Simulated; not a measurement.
**N2 (singlet): correlated methods under varied settings at distance N1–N2 = 1.089 Å**

Aim: run N2 (singlet) at one geometry under a spread of methods and options, and see what each costs and gives.

Program: an electronic-structure code, Gaussian basis. Level of theory: the settings change from run to run. These are calculated values, not measurements.

23 further runs of the same task are left out: 15 that didn't finish, 8 set aside as unsound or not needed.

### Step 1. The system

The geometry derives from a PBE0/def2-TZVP stationary point (not a proven minimum). One bond is set to the value named and the two fragments are kept rigid.

2 atoms, charge 0, spin multiplicity 1.

Atoms are counted from 1 here; the program's logs count them from 0.

Bond lengths: N1–N2 1.089 Å.

Coordinates:

```mol
N2
  3D, bonds by distance, orders not assigned

  2  1  0  0  0  0  0  0  0  0999 V2000
    0.0000    0.0000    0.0000 N   0  0
    0.0000    0.0000    1.0895 N   0  0
  1  2  8  0
M  END
```

### Step 2. NEVPT2(4,3)/STO-3G

Input file in.yaml:

```yaml
crystal:
  periodic: [false, false, false]
  atoms:
    - {symbol: N, position_ang: [0.000000, 0.000000, 0.000000]}
    - {symbol: N, position_ang: [0.000000, 0.000000, 1.089486]}
basis:
  gaussian: {orbitals: STO-3G}
correlation: {method: sc_nevpt2, electrons: outside_noble_gas, active_space: {window: {electrons: 4, orbitals: 3}}}
scf: {lower_state_search: full}
```

Command:

```bash
> dft run in.yaml --threads 1 --pin off --events-out ev --progress --plain --max-ram 2393MiB
```

Standard output:

```text
Functional definition: HF
  name "HF"
  cite "Fock, Z. Phys. 61, 126 (1930) doi:10.1007/BF01340294"
  parent pbe
  exchange = exact_x
  correlation = 0
133 factors; integrals over basis functions are off by at most 3.0e-6 eV
mean field evaluation 1: about -2925.0391 eV, gradient 2.8e0 eV
mean field evaluation 2: about -2925.0405 eV, gradient 2.8e0 eV
mean field evaluation 4: about -2925.0432 eV, gradient 1.7e-1 eV
mean field evaluation 8: about -2925.0432 eV, gradient 2.7e-6 eV
mean field -2925.04320544 eV, -107.4933551344 hartree, gradient 2.7e-6 eV, S^2 0.000000; 0 other end points of the search recorded, 0 dependent functions left out
reference -2925.04320544 eV, -107.4933551344 hartree; 7, 7 occupied and 3, 3 virtual orbitals, 133 factors
state -2926.12700549 eV, -107.5331840517 hartree
state -2926.12700549 eV, -107.5331840517 hartree; corrected -2929.03465568 eV, -107.6400382251 hartree
Total energy: -2929.03465568 eV, -107.6400382251 hartree
```

Run time: 0.09 s. Hardware: 1 thread of Arm Neoverse V1, shared host.

From the report: 3 determinants; active occupations 1.99, 1.93, 0.07.

### Step 3. NEVPT4(SD)(2,3)/6-31G

Input file in.yaml:

```yaml
crystal:
  periodic: [false, false, false]
  atoms:
    - {symbol: N, position_ang: [0.000000, 0.000000, 0.000000]}
    - {symbol: N, position_ang: [0.000000, 0.000000, 1.089486]}
basis:
  gaussian: {orbitals: 6-31G}
correlation: {method: fic_nevpt4_sd, electrons: valence, active_space: {window: {electrons: 2, orbitals: 3}}}
```

The command is unchanged.

Standard output:

```text
Functional definition: HF
  name "HF"
  cite "Fock, Z. Phys. 61, 126 (1930) doi:10.1007/BF01340294"
  parent pbe
  exchange = exact_x
  correlation = 0
268 factors; integrals over basis functions are off by at most 1.3e-4 eV
mean field evaluation 1: about -2962.2024 eV, gradient 8.7e0 eV
mean field evaluation 2: about -2962.2196 eV, gradient 8.8e0 eV
mean field evaluation 4: about -2962.4494 eV, gradient 2.5e-1 eV
mean field evaluation 8: about -2962.4492 eV, gradient 1.3e-6 eV
mean field -2962.44921799 eV, -108.8680007411 hartree, gradient 2.0e-6 eV, S^2 0.000000; 0 other end points of the search recorded, 0 dependent functions left out
reference -2962.44921799 eV, -108.8680007411 hartree; 7, 7 occupied and 11, 11 virtual orbitals, 268 factors
state -2963.44773810 eV, -108.9046956783 hartree
state -2963.44773810 eV, -108.9046956783 hartree; corrected -2968.59088200 eV, -109.0937027302 hartree
Total energy: -2968.59088200 eV, -109.0937027302 hartree
```

Run time: 0.57 s. Hardware: 1 thread of Arm Neoverse V1, shared host.

From the report: 5 determinants; active occupations 1.93, 0.07, 0.00.

### Step 4. CCSDT/6-31G

Input file in.yaml:

```yaml
crystal:
  periodic: [false, false, false]
  atoms:
    - {symbol: N, position_ang: [0.000000, 0.000000, 0.000000]}
    - {symbol: N, position_ang: [0.000000, 0.000000, 1.089486]}
basis:
  gaussian: {orbitals: 6-31G}
magnetization: {spin_polarized: true, initial_magnetization: 0}
hamiltonian: {xc: {name: B3LYP}}
correlation: {method: ccsdt, electrons: outside_noble_gas}
scf: {lower_state_search: off}
output: {forces: true}
```

Launched as before.

Standard output, shortened:

```text
Functional definition: B3LYP
  name "B3LYP"
  cite "Stephens, Devlin, Chabalowski & Frisch, J. Phys. Chem. 98, 11623 (1994) doi:10.1021/j100096a001"
  cite "Becke, Phys. Rev. A 38, 3098 (1988) doi:10.1103/PhysRevA.38.3098"
  cite "Lee, Yang & Parr, Phys. Rev. B 37, 785 (1988) doi:10.1103/PhysRevB.37.785"
  cite "Vosko, Wilk & Nusair, Can. J. Phys. 58, 1200 (1980) doi:10.1139/p80-159"
[...]
406 factors; integrals over basis functions are off by at most 2.0e-8 eV
[...]
mean field -2978.79494897 eV, -109.4686952748 hartree, gradient 6.2e-6 eV, S^2 0.000000; 0 other end points of the search recorded, 0 dependent functions left out
2 core orbitals not correlated: weight in the atoms' cores, before any rotation towards them, 1.000 or more for the frozen orbitals, at most 0.000 for the correlated occupied ones
reference -2962.27289573 eV, -108.8615210175 hartree; 5, 5 occupied and 11, 11 virtual orbitals, 406 factors
second order -6.60007274 eV of doubles, -0.15093738 eV of singles
cycle   1  -5.84535516 eV  change    8.9e-1 eV  update   9.3e-2
[...]
cycle  12  -6.44387147 eV  change    3.1e-7 eV  update   2.0e-7
[...]
Total energy: -2968.71676720 eV, -109.0983289262 hartree
Atom 0 at     0.000000     0.000000     0.000000 Å, force    -0.000000    -0.000000    -6.549561 eV/Å
Atom 1 at     0.000000     0.000000     1.089486 Å, force    -0.000000    -0.000000     6.549561 eV/Å
Dipole moment:    -0.000000    -0.000000     0.000000 e Å
Checks for a lower state left out: starts, cluster_reference, orbital_swaps, neighbouring_geometries, increment
```

Wall time 2.9 s (1 thread of Arm Neoverse V1, shared host).

From the report: ⟨S²⟩ of the determinant 0.000 (pure singlet: 0.00); correlation -6.4439 eV; T1 0.007; largest double amplitude 0.11. The orbitals are Kohn-Sham ones, so correlation energy and T1 don't compare with those on Hartree-Fock orbitals.

### Step 5. MP2 on UHF/def2-SVP

Input file in.yaml:

```yaml
crystal:
  periodic: [false, false, false]
  atoms:
    - {symbol: N, position_ang: [0.000000, 0.000000, 0.000000]}
    - {symbol: N, position_ang: [0.000000, 0.000000, 1.089486]}
basis:
  gaussian: {orbitals: def2-SVP}
magnetization: {spin_polarized: true, initial_magnetization: 0}
correlation: {method: mp2, electrons: outside_noble_gas}
scf: {lower_state_search: off}
```

The command is unchanged.

Standard output, shortened:

```text
Functional definition: HF
  name "HF"
  cite "Fock, Z. Phys. 61, 126 (1930) doi:10.1007/BF01340294"
  parent pbe
[...]
284 factors; integrals over basis functions are off by at most 1.1e-3 eV
[...]
mean field -2962.04954207 eV, -108.8533129220 hartree, gradient 1.6e-6 eV, S^2 0.000000; 0 other end points of the search recorded, 0 dependent functions left out
2 core orbitals not correlated: weight in the atoms' cores, before any rotation towards them, 1.000 or more for the frozen orbitals, at most 0.000 for the correlated occupied ones
reference -2962.04954207 eV, -108.8533129220 hartree; 5, 5 occupied and 21, 21 virtual orbitals, 284 factors
second order -8.35366263 eV of doubles, -0.00000000 eV of singles
Total energy: -2970.40320470 eV, -109.1603043612 hartree
Checks for a lower state left out: stability, starts, cluster_reference, orbital_swaps, neighbouring_geometries, increment
```

Run time: 0.09 s. Hardware: 1 thread of Arm Neoverse V1, shared host.

From the report: ⟨S²⟩ of the determinant 0.000 (pure singlet: 0.00).

### Step 6. CCSDT(Q)/B on RHF/def2-SVP

Input file in.yaml:

```yaml
crystal:
  periodic: [false, false, false]
  atoms:
    - {symbol: N, position_ang: [0.000000, 0.000000, 0.000000]}
    - {symbol: N, position_ang: [0.000000, 0.000000, 1.089486]}
basis:
  gaussian: {orbitals: def2-SVP, point_charges: [{charge: 0.50, position_ang: [3.690, 0.545, 0.314]}]}
magnetization: {spin_polarized: false}
correlation: {method: ccsdt_q_b, electrons: outside_noble_gas}
output: {forces: true}
```

Same command.

Standard output, shortened:

```text
Functional definition: HF
  name "HF"
  cite "Fock, Z. Phys. 61, 126 (1930) doi:10.1007/BF01340294"
  parent pbe
[...]
498 factors; integrals over basis functions are off by at most 1.7e-7 eV
[...]
mean field -2962.03478095 eV, -108.8527704607 hartree, gradient 1.9e-6 eV, S^2 0.000000; 0 other end points of the search recorded, 0 dependent functions left out
2 core orbitals not correlated: weight in the atoms' cores, before any rotation towards them, 1.000 or more for the frozen orbitals, at most 0.000 for the correlated occupied ones
reference -2962.03478095 eV, -108.8527704607 hartree; 5, 5 occupied and 21, 21 virtual orbitals, 498 factors
second order -8.35004520 eV of doubles, -0.00000000 eV of singles
cycle   1  -8.05296092 eV  change    3.0e-1 eV  update   8.9e-2
[...]
cycle  13  -8.74642101 eV  change   -7.9e-7 eV  update   2.3e-7
perturbative correction -0.04586546 eV, -0.0016855245 hartree
[...]
Total energy: -2970.82706743 eV, -109.1758810290 hartree
Atom 0 at     0.000000     0.000000     0.000000 Å, force     0.003524     0.000521    -3.772365 eV/Å
Atom 1 at     0.000000     0.000000     1.089486 Å, force    -0.014625    -0.002160     3.775738 eV/Å
Dipole moment:    -0.030450    -0.004497     0.003898 e Å
```

Wall time 13 s (1 thread of Arm Neoverse V1, shared host); peak memory 0.28 GiB.

From the report: correlation -8.7923 eV; T1 0.011; largest double amplitude 0.11.

### Step 7. All runs side by side

Where basis and cores are those of an earlier FCI/6-31G run (-2968.7919 eV), and the state is the same kind, the miss against it is given.

```
                                             level         correlated  functions  energy (eV)  from FCI (meV)    time
                                NEVPT2(4,3)/STO-3G  outside noble gas         10   -2929.0347                  0.09 s
                             NEVPT4(SD)(2,3)/6-31G            valence         18   -2968.5909                  0.57 s
                   CCSDT/6-31G (on B3LYP orbitals)  outside noble gas         18   -2968.7168            75.2   2.9 s
                               MP2 on UHF/def2-SVP  outside noble gas         28   -2970.4032                  0.09 s
CCSDT(Q)/B on RHF/def2-SVP (beside a point charge)  outside noble gas         28   -2970.8271                    13 s
```

### Step 8. Summary of results

| quantity | value |
| --- | --- |
| runs | 5 |
| quickest | NEVPT2(4,3)/STO-3G, 0.09 s |
| slowest | CCSDT(Q)/B on RHF/def2-SVP (beside a point charge), 13 s |

What this shows: Total energies in different bases, with other cores or another treatment of relativity can't be set against each other. CCSDT(Q)/B on RHF/def2-SVP (beside a point charge) took 145 times as long as NEVPT2(4,3)/STO-3G; the jobs differ in more than the method. Cores frozen from Kohn-Sham orbitals shift the total energy.
